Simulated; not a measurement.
CaI$_{2}$ (CdI2 type, P-3m1), PBE (plane waves, PAW), all energies at zero smearing, with the estimated change up to a 700 eV cutoff added, with one set of potentials and settings (totals compare only within such a set). Cell of 3 atoms (1 Ca, 2 I): -16847.628 eV.

```json
[
 {"element": "Ca", "reference phase": "Fm-3m, 1 atoms in the cell", "E (eV/atom)": "-1816.8597"},
 {"element": "I", "reference phase": "Cmce, 4 atoms in the cell", "E (eV/atom)": "-7512.9095"}
]
```

Formation energy per atom, worked out: (-16847.628 − 1×(-1816.8597) − 2×(-7512.9095))/3 = -1.650 eV/atom (-159 kJ per mol of atoms), at 0 K, without zero-point energy or fitted corrections.

Measured, for comparison: ΔH_f (eV/atom) -1.85 [room temperature; 298 K; as given in Amanda Wang, Ryan Kingsbury, Matthew McDermott et al., Scientific Reports (2021), doi:10.1038/s41598-021-94550-5] against -1.65. The calculation is for a static lattice.

The workflow started from an entry of the Crystallography Open Database (COD). Its standing as an ambient phase is unchecked. The PBE relaxation kept the symmetry of its start; whether a distortion lowers the energy is not shown. The volume lies over 15 % above that of the usual cell of this phase: another minimum, or an error of the functional. A crystal of weakly bound layers computed without a dispersion correction: the cell and the soft elastic constants depend strongly on that. The references are the lowest solids computed at this level, not always the standard phases. Scalar-relativistic: spin–orbit coupling is off unless named, which matters more the heavier the elements.

Potentials: the later of the program's two PAW sets.
